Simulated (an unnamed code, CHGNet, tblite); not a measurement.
# Elastic constant C33 of 2H WS2: levels of theory against measurement

Reference value: 60 ± 5 GPa (measured, temperature not stated, not corrected to a static lattice; as tabulated in Björkman et al. (2012), arXiv:1206.3542).

```json
[
 {"level (code)": "GFN1-xTB (tblite)", "value (GPa)": "76.4", "cell (Å³/atom)": "17.30"},
 {"level (code)": "CHGNet-r²SCAN", "value (GPa)": "10.6", "cell (Å³/atom)": "19.66"},
 {"level (code)": "LDA (unnamed code)", "value (GPa)": "[?]", "cell (Å³/atom)": "17.16"},
 {"level (code)": "PBE (unnamed code)", "value (GPa)": "[?]", "cell (Å³/atom)": "21.83"},
 {"level (code)": "PBEsol (unnamed code)", "value (GPa)": "19.3", "cell (Å³/atom)": "18.13"},
 {"level (code)": "PBE-D4 (unnamed code)", "value (GPa)": "60.7", "cell (Å³/atom)": "17.53"},
 {"level (code)": "r²SCAN (unnamed code)", "value (GPa)": "19.2", "cell (Å³/atom)": "19.10"}
]
```

Some entries are withheld; supply them.


- LDA (unnamed code), value (GPa): 51.1
- PBE (unnamed code), value (GPa): 1.59

Differences against the reference: GFN1-xTB +27 %, CHGNet-r²SCAN -82 %, LDA -14.8 %, PBE -97 %, PBEsol -68 %, PBE-D4 +1.2 %, r²SCAN -68 %.

The reference's temperature isn't stated, so close values are not ranked against it. Off by more than 25 %, or 35 % on the side where a correction would as a rule narrow the miss (bounds picked here): PBE (-97 %), CHGNet-r²SCAN (-82 %), r²SCAN (-68 %), PBEsol (-68 %). Within the reference's own bar: PBE-D4.

The reference isn't brought to a static lattice, while the calculations are for one, so the differences are not the levels' errors alone. A static lattice is as a rule stiffer than a warm one, by over a tenth in soft solids. The crystal itself was run without spin with LDA, PBE, PBEsol, PBE-D4, r²SCAN; a magnetic state was not tried in these runs. Density-functional levels without +SOC have no spin–orbit coupling. GFN1-xTB: the method was fitted mainly to molecules. GFN1-xTB: the run uses a supercell at the zone centre in place of a k mesh. LDA: LDA has no dispersion term either, though it tends to give short spacings of layers, chains or molecules. PBE, PBEsol, r²SCAN: the cell comes from a level without a dispersion term, which matters for the spacing of layers, chains or molecules. PBE-D4: the dispersion coefficients are held fixed in the derivatives. Each level is taken at its own relaxed cell. Cutoffs differ between the levels. The unnamed code's density-functional and Hartree–Fock values are scalar-relativistic unless marked +SOC, with PAW data made under PBE.

Machine-learned potentials (CHGNet-r²SCAN) are trained on DFT data: a solid inside that data is no test of them.

Differences are worked out from the printed values.
